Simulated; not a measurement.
# AlH3O (triplet): PBE, r2SCAN, PBE0 over a scan of the distance Al1–H4 along a hydrogen transfer, cc-pVDZ, part 2 of 3

Gaussian basis; cc-pVDZ, all electrons in the functionals.

### 15 r2SCAN, 1.753 Å

in.yaml reads:

```yaml
crystal:
  periodic: [false, false, false]
  atoms:
    - {symbol: Al, position_ang: [-1.034821, 0.000000, 0.000000]}
    - {symbol: H, position_ang: [-1.827745, 1.373384, 0.000000]}
    - {symbol: H, position_ang: [-1.827745, -1.373384, 0.000000]}
    - {symbol: H, position_ang: [0.718179, 0.000000, 0.000000]}
    - {symbol: O, position_ang: [1.930179, 0.000000, 0.000000]}
basis:
  gaussian: {orbitals: cc-pVDZ}
magnetization: {spin_polarized: true, initial_magnetization: 2}
hamiltonian: {xc: {name: r2SCAN}}
output: {forces: true}
```

The run is started by

```console
$ dft run in.yaml --threads 1 --pin off --events-out ev --progress --plain --max-ram 2393MiB
```

Standard output:

```text
Functional definition: r2SCAN
  name "r2SCAN"
  cite "Furness, Kaplan, Ning, Perdew & Sun, J. Phys. Chem. Lett. 11, 8208 (2020) doi:10.1021/acs.jpclett.0c02405"
  cite "Furness, Kaplan, Ning, Perdew & Sun, J. Phys. Chem. Lett. 11, 9248 (2020) doi:10.1021/acs.jpclett.0c03077"
  parent r2scan
  parameter k0 = 0.174
  parameter k1 = 0.065
  parameter a1 = 4.9479
  exchange = r2scan_x(k0 = k0, k1 = k1, a1 = a1)
  correlation = r2scan_c
562 factors; their error is unknown
mean field evaluation 1: about -8684.5757 eV, gradient 1.8e1 eV
mean field evaluation 2: about -8670.6927 eV, gradient 5.5e1 eV
mean field evaluation 4: about -8686.0643 eV, gradient 2.0e0 eV
mean field evaluation 8: about -8686.0997 eV, gradient 3.4e-2 eV
mean field evaluation 16: about -8686.0647 eV, gradient 2.9e-5 eV
mean field evaluation 32: about -8685.9932 eV, gradient 4.2e0 eV
mean field -8686.06473517 eV, -319.2069913913 hartree, gradient 4.8e-9 eV, S^2 2.009111; 1 other end points of the search recorded, 0 dependent functions left out
the calculation of the forces begins
reference -8686.06474992 eV, -319.2069919336 hartree; 13, 11 occupied and 34, 36 virtual orbitals, 562 factors
Total energy: -8686.06474992 eV, -319.2069919336 hartree
Atom 0 at    -1.034821     0.000000     0.000000 Å, force    -0.724242     0.000000     0.000000 eV/Å
Atom 1 at    -1.827745     1.373384     0.000000 Å, force    -0.045181     0.182007    -0.000000 eV/Å
Atom 2 at    -1.827745    -1.373384     0.000000 Å, force    -0.045181    -0.182007    -0.000000 eV/Å
Atom 3 at     0.718179     0.000000     0.000000 Å, force     1.762754     0.000000     0.000000 eV/Å
Atom 4 at     1.930179     0.000000     0.000000 Å, force    -0.948149     0.000000    -0.000000 eV/Å
Dipole moment:    -0.344940     0.000000    -0.000000 e Å
```

It took 3.6 s on 1 thread of AMD EPYC 9R45, shared host.

From the report: ⟨S²⟩ of the determinant 2.009 (pure triplet: 2.00).

From 1.586 Å: -6.4 kcal/mol.

### 16 r2SCAN, 1.808 Å

in.yaml reads:

```yaml
crystal:
  periodic: [false, false, false]
  atoms:
    - {symbol: Al, position_ang: [-1.036026, 0.000000, 0.000000]}
    - {symbol: H, position_ang: [-1.828950, 1.373384, 0.000000]}
    - {symbol: H, position_ang: [-1.828950, -1.373384, 0.000000]}
    - {symbol: H, position_ang: [0.771974, 0.000000, 0.000000]}
    - {symbol: O, position_ang: [1.928974, 0.000000, 0.000000]}
basis:
  gaussian: {orbitals: cc-pVDZ}
magnetization: {spin_polarized: true, initial_magnetization: 2}
hamiltonian: {xc: {name: r2SCAN}}
output: {forces: true}
```

Same command.

Standard output:

```text
Functional definition: r2SCAN
  name "r2SCAN"
  cite "Furness, Kaplan, Ning, Perdew & Sun, J. Phys. Chem. Lett. 11, 8208 (2020) doi:10.1021/acs.jpclett.0c02405"
  cite "Furness, Kaplan, Ning, Perdew & Sun, J. Phys. Chem. Lett. 11, 9248 (2020) doi:10.1021/acs.jpclett.0c03077"
  parent r2scan
  parameter k0 = 0.174
  parameter k1 = 0.065
  parameter a1 = 4.9479
  exchange = r2scan_x(k0 = k0, k1 = k1, a1 = a1)
  correlation = r2scan_c
562 factors; their error is unknown
mean field evaluation 1: about -8684.6151 eV, gradient 1.8e1 eV
mean field evaluation 2: about -8672.3140 eV, gradient 5.2e1 eV
mean field evaluation 4: about -8686.1671 eV, gradient 1.8e0 eV
mean field evaluation 8: about -8686.1974 eV, gradient 2.7e-2 eV
mean field evaluation 16: about -8686.1624 eV, gradient 2.8e-5 eV
mean field evaluation 32: about -8686.1533 eV, gradient 5.8e-2 eV
mean field -8686.16243416 eV, -319.2105817632 hartree, gradient 4.5e-9 eV, S^2 2.008313; 1 other end points of the search recorded, 0 dependent functions left out
the calculation of the forces begins
reference -8686.16244906 eV, -319.2105823107 hartree; 13, 11 occupied and 34, 36 virtual orbitals, 562 factors
Total energy: -8686.16244906 eV, -319.2105823107 hartree
Atom 0 at    -1.036026     0.000000     0.000000 Å, force    -0.687511    -0.000000     0.000000 eV/Å
Atom 1 at    -1.828950     1.373384     0.000000 Å, force    -0.065304     0.194402    -0.000000 eV/Å
Atom 2 at    -1.828950    -1.373384     0.000000 Å, force    -0.065304    -0.194402    -0.000000 eV/Å
Atom 3 at     0.771974     0.000000     0.000000 Å, force     1.758398     0.000000    -0.000000 eV/Å
Atom 4 at     1.928974     0.000000     0.000000 Å, force    -0.940280     0.000000     0.000000 eV/Å
Dipole moment:    -0.332637    -0.000000     0.000000 e Å
```

Run time: 3.8 s. Hardware: 1 thread of AMD EPYC 9R45, shared host.

From the report: ⟨S²⟩ of the determinant 2.008 (pure triplet: 2.00).

From 1.586 Å: -8.7 kcal/mol.

### 17 r2SCAN, 1.864 Å

in.yaml reads:

```yaml
crystal:
  periodic: [false, false, false]
  atoms:
    - {symbol: Al, position_ang: [-1.037253, 0.000000, 0.000000]}
    - {symbol: H, position_ang: [-1.830177, 1.373384, 0.000000]}
    - {symbol: H, position_ang: [-1.830177, -1.373384, 0.000000]}
    - {symbol: H, position_ang: [0.826747, 0.000000, 0.000000]}
    - {symbol: O, position_ang: [1.927747, 0.000000, 0.000000]}
basis:
  gaussian: {orbitals: cc-pVDZ}
magnetization: {spin_polarized: true, initial_magnetization: 2}
hamiltonian: {xc: {name: r2SCAN}}
output: {forces: true}
```

The command is unchanged.

Standard output:

```text
Functional definition: r2SCAN
  name "r2SCAN"
  cite "Furness, Kaplan, Ning, Perdew & Sun, J. Phys. Chem. Lett. 11, 8208 (2020) doi:10.1021/acs.jpclett.0c02405"
  cite "Furness, Kaplan, Ning, Perdew & Sun, J. Phys. Chem. Lett. 11, 9248 (2020) doi:10.1021/acs.jpclett.0c03077"
  parent r2scan
  parameter k0 = 0.174
  parameter k1 = 0.065
  parameter a1 = 4.9479
  exchange = r2scan_x(k0 = k0, k1 = k1, a1 = a1)
  correlation = r2scan_c
562 factors; their error is unknown
mean field evaluation 1: about -8684.6037 eV, gradient 1.9e1 eV
mean field evaluation 2: about -8672.2334 eV, gradient 5.3e1 eV
mean field evaluation 4: about -8686.2621 eV, gradient 1.7e0 eV
mean field evaluation 8: about -8686.2544 eV, gradient 2.2e-2 eV
mean field evaluation 16: about -8686.2544 eV, gradient 7.5e-5 eV
mean field evaluation 32: about -8686.2462 eV, gradient 6.6e-2 eV
mean field -8686.25439837 eV, -319.2139613854 hartree, gradient 5.2e-9 eV, S^2 2.007430; 1 other end points of the search recorded, 0 dependent functions left out
the calculation of the forces begins
reference -8686.25441340 eV, -319.2139619379 hartree; 13, 11 occupied and 34, 36 virtual orbitals, 562 factors
Total energy: -8686.25441340 eV, -319.2139619379 hartree
Atom 0 at    -1.037253     0.000000     0.000000 Å, force    -0.684189    -0.000000    -0.000000 eV/Å
Atom 1 at    -1.830177     1.373384     0.000000 Å, force    -0.086449     0.205762     0.000000 eV/Å
Atom 2 at    -1.830177    -1.373384     0.000000 Å, force    -0.086449    -0.205762     0.000000 eV/Å
Atom 3 at     0.826747     0.000000     0.000000 Å, force     1.459688    -0.000000     0.000000 eV/Å
Atom 4 at     1.927747     0.000000     0.000000 Å, force    -0.602600    -0.000000    -0.000000 eV/Å
Dipole moment:    -0.314624     0.000000    -0.000000 e Å
```

Wall time 3.8 s (1 thread of AMD EPYC 9R45, shared host).

From the report: ⟨S²⟩ of the determinant 2.007 (pure triplet: 2.00).

From 1.586 Å: -10.8 kcal/mol.

### 18 r2SCAN, 1.919 Å

in.yaml reads:

```yaml
crystal:
  periodic: [false, false, false]
  atoms:
    - {symbol: Al, position_ang: [-1.038458, 0.000000, 0.000000]}
    - {symbol: H, position_ang: [-1.831382, 1.373384, 0.000000]}
    - {symbol: H, position_ang: [-1.831382, -1.373384, 0.000000]}
    - {symbol: H, position_ang: [0.880542, 0.000000, 0.000000]}
    - {symbol: O, position_ang: [1.926542, 0.000000, 0.000000]}
basis:
  gaussian: {orbitals: cc-pVDZ}
magnetization: {spin_polarized: true, initial_magnetization: 2}
hamiltonian: {xc: {name: r2SCAN}}
output: {forces: true}
```

Launched as before.

Standard output:

```text
Functional definition: r2SCAN
  name "r2SCAN"
  cite "Furness, Kaplan, Ning, Perdew & Sun, J. Phys. Chem. Lett. 11, 8208 (2020) doi:10.1021/acs.jpclett.0c02405"
  cite "Furness, Kaplan, Ning, Perdew & Sun, J. Phys. Chem. Lett. 11, 9248 (2020) doi:10.1021/acs.jpclett.0c03077"
  parent r2scan
  parameter k0 = 0.174
  parameter k1 = 0.065
  parameter a1 = 4.9479
  exchange = r2scan_x(k0 = k0, k1 = k1, a1 = a1)
  correlation = r2scan_c
562 factors; their error is unknown
mean field evaluation 1: about -8684.2907 eV, gradient 2.1e1 eV
mean field evaluation 2: about -8653.5119 eV, gradient 7.5e1 eV
mean field evaluation 4: about -8686.3196 eV, gradient 1.8e0 eV
mean field evaluation 8: about -8686.3160 eV, gradient 2.1e-2 eV
mean field evaluation 16: about -8686.3160 eV, gradient 8.8e-5 eV
mean field evaluation 32: about -8686.3160 eV, gradient 2.8e-6 eV
mean field -8686.31597257 eV, -319.2162241955 hartree, gradient 2.8e-6 eV, S^2 2.006664; 1 other end points of the search recorded, 0 dependent functions left out
the calculation of the forces begins
reference -8686.31598772 eV, -319.2162247523 hartree; 13, 11 occupied and 34, 36 virtual orbitals, 562 factors
Total energy: -8686.31598772 eV, -319.2162247523 hartree
Atom 0 at    -1.038458     0.000000     0.000000 Å, force    -0.690402     0.000000     0.000000 eV/Å
Atom 1 at    -1.831382     1.373384     0.000000 Å, force    -0.106259     0.215341    -0.000000 eV/Å
Atom 2 at    -1.831382    -1.373384     0.000000 Å, force    -0.106259    -0.215341    -0.000000 eV/Å
Atom 3 at     0.880542     0.000000     0.000000 Å, force     0.682463     0.000000     0.000000 eV/Å
Atom 4 at     1.926542     0.000000     0.000000 Å, force     0.220457     0.000000    -0.000000 eV/Å
Dipole moment:    -0.293823    -0.000000     0.000000 e Å
```

Wall time 2 s (1 thread of AMD EPYC 9R45, shared host).

From the report: ⟨S²⟩ of the determinant 2.007 (pure triplet: 2.00).

From 1.586 Å: -12.2 kcal/mol.

### 19 r2SCAN, 1.975 Å

in.yaml reads:

```yaml
crystal:
  periodic: [false, false, false]
  atoms:
    - {symbol: Al, position_ang: [-1.039685, 0.000000, 0.000000]}
    - {symbol: H, position_ang: [-1.832609, 1.373384, 0.000000]}
    - {symbol: H, position_ang: [-1.832609, -1.373384, 0.000000]}
    - {symbol: H, position_ang: [0.935315, 0.000000, 0.000000]}
    - {symbol: O, position_ang: [1.925315, 0.000000, 0.000000]}
basis:
  gaussian: {orbitals: cc-pVDZ}
magnetization: {spin_polarized: true, initial_magnetization: 2}
hamiltonian: {xc: {name: r2SCAN}}
output: {forces: true}
```

Same command.

Standard output:

```text
Functional definition: r2SCAN
  name "r2SCAN"
  cite "Furness, Kaplan, Ning, Perdew & Sun, J. Phys. Chem. Lett. 11, 8208 (2020) doi:10.1021/acs.jpclett.0c02405"
  cite "Furness, Kaplan, Ning, Perdew & Sun, J. Phys. Chem. Lett. 11, 9248 (2020) doi:10.1021/acs.jpclett.0c03077"
  parent r2scan
  parameter k0 = 0.174
  parameter k1 = 0.065
  parameter a1 = 4.9479
  exchange = r2scan_x(k0 = k0, k1 = k1, a1 = a1)
  correlation = r2scan_c
562 factors; their error is unknown
mean field evaluation 1: about -8679.9925 eV, gradient 3.5e1 eV
mean field evaluation 2: about -8519.0382 eV, gradient 1.2e2 eV
mean field evaluation 4: about -8678.8652 eV, gradient 3.5e1 eV
mean field evaluation 8: about -8686.3486 eV, gradient 4.7e-3 eV
mean field evaluation 16: about -8686.3157 eV, gradient 1.6e-5 eV
mean field -8686.31573578 eV, -319.2162154936 hartree, gradient 2.1e-6 eV, S^2 2.006064; 1 other end points of the search recorded, 0 dependent functions left out
the calculation of the forces begins
reference -8686.31575103 eV, -319.2162160541 hartree; 13, 11 occupied and 34, 36 virtual orbitals, 562 factors
Total energy: -8686.31575103 eV, -319.2162160541 hartree
Atom 0 at    -1.039685     0.000000     0.000000 Å, force    -0.691199     0.000000    -0.000000 eV/Å
Atom 1 at    -1.832609     1.373384     0.000000 Å, force    -0.124420     0.223407     0.000000 eV/Å
Atom 2 at    -1.832609    -1.373384     0.000000 Å, force    -0.124420    -0.223407    -0.000000 eV/Å
Atom 3 at     0.935315     0.000000     0.000000 Å, force    -0.836761    -0.000000     0.000000 eV/Å
Atom 4 at     1.925315     0.000000     0.000000 Å, force     1.776800    -0.000000    -0.000000 eV/Å
Dipole moment:    -0.271631     0.000000     0.000000 e Å
```

Run time: 2.2 s. Hardware: 1 thread of AMD EPYC 9R45, shared host.

From the report: ⟨S²⟩ of the determinant 2.006 (pure triplet: 2.00).

From 1.586 Å: -12.2 kcal/mol.

### 20 PBE0, 1.475 Å

in.yaml reads:

```yaml
crystal:
  periodic: [false, false, false]
  atoms:
    - {symbol: Al, position_ang: [-1.028730, 0.000000, 0.000000]}
    - {symbol: H, position_ang: [-1.821654, 1.373384, 0.000000]}
    - {symbol: H, position_ang: [-1.821654, -1.373384, 0.000000]}
    - {symbol: H, position_ang: [0.446270, 0.000000, 0.000000]}
    - {symbol: O, position_ang: [1.936270, 0.000000, 0.000000]}
basis:
  gaussian: {orbitals: cc-pVDZ}
magnetization: {spin_polarized: true, initial_magnetization: 2}
hamiltonian: {xc: {name: PBE0}}
output: {orbitals: {seedname: orbitals}}
```

The command is unchanged.

Standard output (excerpt; [...] marks lines left out):

```text
Functional definition: PBE0
  name "PBE0"
  cite "Adamo & Barone, J. Chem. Phys. 110, 6158 (1999) doi:10.1063/1.478522"
  cite "Perdew, Burke & Ernzerhof, Phys. Rev. Lett. 77, 3865 (1996) doi:10.1103/PhysRevLett.77.3865"
  parent pbe
[...]
435 factors; integrals over basis functions are off by at most 1.5e-3 eV
[...]
mean field -8681.96003187 eV, -319.0561463273 hartree, gradient 2.5e-6 eV, S^2 2.006951; 2 other end points of the search recorded, 0 dependent functions left out
reference -8681.96005991 eV, -319.0561473579 hartree; 13, 11 occupied and 34, 36 virtual orbitals, 435 factors
Total energy: -8681.96005991 eV, -319.0561473579 hartree
```

Run time: 1.1 s. Hardware: 1 thread of AMD EPYC 9R45, shared host.

From the report: ⟨S²⟩ of the determinant 2.007 (pure triplet: 2.00).

### 21 PBE0, 1.586 Å

in.yaml reads:

```yaml
crystal:
  periodic: [false, false, false]
  atoms:
    - {symbol: Al, position_ang: [-1.031159, 0.000000, 0.000000]}
    - {symbol: H, position_ang: [-1.824083, 1.373384, 0.000000]}
    - {symbol: H, position_ang: [-1.824083, -1.373384, 0.000000]}
    - {symbol: H, position_ang: [0.554688, 0.000000, 0.000000]}
    - {symbol: O, position_ang: [1.933841, 0.000000, 0.000000]}
basis:
  gaussian: {orbitals: cc-pVDZ}
magnetization: {spin_polarized: true, initial_magnetization: 2}
hamiltonian: {xc: {name: PBE0}}
output: {forces: true, orbitals: {seedname: orbitals}}
```

Launched as before.

Standard output:

```text
Functional definition: PBE0
  name "PBE0"
  cite "Adamo & Barone, J. Chem. Phys. 110, 6158 (1999) doi:10.1063/1.478522"
  cite "Perdew, Burke & Ernzerhof, Phys. Rev. Lett. 77, 3865 (1996) doi:10.1103/PhysRevLett.77.3865"
  parent pbe
  parameter a = 0.25
  parameter kappa = 0.804
  parameter beta = 0.06672455060314922
  exchange = (1 - a)*pbe_x(kappa = kappa, mu = beta*pi^2/3) + a*exact_x
  correlation = pbe_c(beta = beta)
439 factors; integrals over basis functions are off by at most 1.3e-3 eV
mean field evaluation 1: about -8680.9358 eV, gradient 1.5e1 eV
mean field evaluation 2: about -8679.7375 eV, gradient 2.3e1 eV
mean field evaluation 4: about -8682.1364 eV, gradient 6.5e-1 eV
mean field evaluation 8: about -8682.1736 eV, gradient 5.7e-2 eV
mean field evaluation 16: about -8682.1736 eV, gradient 6.1e-6 eV
mean field -8682.17360760 eV, -319.0639950906 hartree, gradient 6.2e-6 eV, S^2 2.009112; 1 other end points of the search recorded, 0 dependent functions left out
the calculation of the forces begins
reference -8682.17363599 eV, -319.0639961341 hartree; 13, 11 occupied and 34, 36 virtual orbitals, 439 factors
Total energy: -8682.17363599 eV, -319.0639961341 hartree
Atom 0 at    -1.031159     0.000000     0.000000 Å, force    -1.379846    -0.000000     0.000000 eV/Å
Atom 1 at    -1.824083     1.373384     0.000000 Å, force    -0.026106     0.166657    -0.000000 eV/Å
Atom 2 at    -1.824083    -1.373384     0.000000 Å, force    -0.026106    -0.166657    -0.000000 eV/Å
Atom 3 at     0.554688     0.000000     0.000000 Å, force     1.547586    -0.000000     0.000000 eV/Å
Atom 4 at     1.933841     0.000000     0.000000 Å, force    -0.115527    -0.000000    -0.000000 eV/Å
Dipole moment:    -0.306100    -0.000000    -0.000000 e Å
```

Wall time 1.1 s (1 thread of AMD EPYC 9R45, shared host).

From the report: ⟨S²⟩ of the determinant 2.009 (pure triplet: 2.00).

### 22 PBE0, 1.641 Å

in.yaml reads:

```yaml
crystal:
  periodic: [false, false, false]
  atoms:
    - {symbol: Al, position_ang: [-1.032367, 0.000000, 0.000000]}
    - {symbol: H, position_ang: [-1.825291, 1.373384, 0.000000]}
    - {symbol: H, position_ang: [-1.825291, -1.373384, 0.000000]}
    - {symbol: H, position_ang: [0.608633, 0.000000, 0.000000]}
    - {symbol: O, position_ang: [1.932633, 0.000000, 0.000000]}
basis:
  gaussian: {orbitals: cc-pVDZ}
magnetization: {spin_polarized: true, initial_magnetization: 2}
hamiltonian: {xc: {name: PBE0}}
output: {forces: true, orbitals: {seedname: orbitals}}
```

Launched as before.

Standard output:

```text
Functional definition: PBE0
  name "PBE0"
  cite "Adamo & Barone, J. Chem. Phys. 110, 6158 (1999) doi:10.1063/1.478522"
  cite "Perdew, Burke & Ernzerhof, Phys. Rev. Lett. 77, 3865 (1996) doi:10.1103/PhysRevLett.77.3865"
  parent pbe
  parameter a = 0.25
  parameter kappa = 0.804
  parameter beta = 0.06672455060314922
  exchange = (1 - a)*pbe_x(kappa = kappa, mu = beta*pi^2/3) + a*exact_x
  correlation = pbe_c(beta = beta)
439 factors; integrals over basis functions are off by at most 1.2e-3 eV
mean field evaluation 1: about -8680.9656 eV, gradient 1.5e1 eV
mean field evaluation 2: about -8679.4671 eV, gradient 2.4e1 eV
mean field evaluation 4: about -8682.2187 eV, gradient 6.3e-1 eV
mean field evaluation 8: about -8682.2560 eV, gradient 6.1e-2 eV
mean field evaluation 16: about -8682.2561 eV, gradient 3.5e-5 eV
mean field evaluation 32: about -8682.2561 eV, gradient 3.5e-9 eV
mean field -8682.25609692 eV, -319.0670265173 hartree, gradient 3.5e-9 eV, S^2 2.009829; 1 other end points of the search recorded, 0 dependent functions left out
the calculation of the forces begins
reference -8682.25612562 eV, -319.0670275720 hartree; 13, 11 occupied and 34, 36 virtual orbitals, 439 factors
Total energy: -8682.25612562 eV, -319.0670275720 hartree
Atom 0 at    -1.032367     0.000000     0.000000 Å, force    -1.020622    -0.000000    -0.000000 eV/Å
Atom 1 at    -1.825291     1.373384     0.000000 Å, force    -0.028776     0.177424     0.000000 eV/Å
Atom 2 at    -1.825291    -1.373384     0.000000 Å, force    -0.028776    -0.177424     0.000000 eV/Å
Atom 3 at     0.608633     0.000000     0.000000 Å, force     1.481975     0.000000    -0.000000 eV/Å
Atom 4 at     1.932633     0.000000     0.000000 Å, force    -0.403801    -0.000000     0.000000 eV/Å
Dipole moment:    -0.329164    -0.000000     0.000000 e Å
```

Run time: 1.8 s. Hardware: 1 thread of AMD EPYC 9R45, shared host.

From the report: ⟨S²⟩ of the determinant 2.010 (pure triplet: 2.00).

From 1.586 Å: -1.9 kcal/mol.

### 23 PBE0, 1.697 Å

in.yaml reads:

```yaml
crystal:
  periodic: [false, false, false]
  atoms:
    - {symbol: Al, position_ang: [-1.033594, 0.000000, 0.000000]}
    - {symbol: H, position_ang: [-1.826518, 1.373384, 0.000000]}
    - {symbol: H, position_ang: [-1.826518, -1.373384, 0.000000]}
    - {symbol: H, position_ang: [0.663406, 0.000000, 0.000000]}
    - {symbol: O, position_ang: [1.931406, 0.000000, 0.000000]}
basis:
  gaussian: {orbitals: cc-pVDZ}
magnetization: {spin_polarized: true, initial_magnetization: 2}
hamiltonian: {xc: {name: PBE0}}
output: {forces: true, orbitals: {seedname: orbitals}}
```

Launched as before.

Standard output:

```text
Functional definition: PBE0
  name "PBE0"
  cite "Adamo & Barone, J. Chem. Phys. 110, 6158 (1999) doi:10.1063/1.478522"
  cite "Perdew, Burke & Ernzerhof, Phys. Rev. Lett. 77, 3865 (1996) doi:10.1103/PhysRevLett.77.3865"
  parent pbe
  parameter a = 0.25
  parameter kappa = 0.804
  parameter beta = 0.06672455060314922
  exchange = (1 - a)*pbe_x(kappa = kappa, mu = beta*pi^2/3) + a*exact_x
  correlation = pbe_c(beta = beta)
439 factors; integrals over basis functions are off by at most 1.0e-3 eV
mean field evaluation 1: about -8680.9994 eV, gradient 1.6e1 eV
mean field evaluation 2: about -8679.3212 eV, gradient 2.5e1 eV
mean field evaluation 4: about -8682.3043 eV, gradient 5.7e-1 eV
mean field evaluation 8: about -8682.3418 eV, gradient 6.3e-2 eV
mean field evaluation 16: about -8682.3418 eV, gradient 3.5e-5 eV
mean field evaluation 32: about -8682.3319 eV, gradient 1.6e0 eV
mean field -8682.34184446 eV, -319.0701776813 hartree, gradient 5.7e-9 eV, S^2 2.009915; 1 other end points of the search recorded, 0 dependent functions left out
the calculation of the forces begins
reference -8682.34187355 eV, -319.0701787501 hartree; 13, 11 occupied and 34, 36 virtual orbitals, 439 factors
Total energy: -8682.34187355 eV, -319.0701787501 hartree
Atom 0 at    -1.033594     0.000000     0.000000 Å, force    -0.812531     0.000000    -0.000000 eV/Å
Atom 1 at    -1.826518     1.373384     0.000000 Å, force    -0.038039     0.190709     0.000000 eV/Å
Atom 2 at    -1.826518    -1.373384     0.000000 Å, force    -0.038039    -0.190709     0.000000 eV/Å
Atom 3 at     0.663406     0.000000     0.000000 Å, force     1.602941    -0.000000    -0.000000 eV/Å
Atom 4 at     1.931406     0.000000     0.000000 Å, force    -0.714332    -0.000000     0.000000 eV/Å
Dipole moment:    -0.343364    -0.000000    -0.000000 e Å
```

It took 1.9 s on 1 thread of AMD EPYC 9R45, shared host.

From the report: ⟨S²⟩ of the determinant 2.010 (pure triplet: 2.00).

From 1.586 Å: -3.9 kcal/mol.

[end of part 2 of 3]
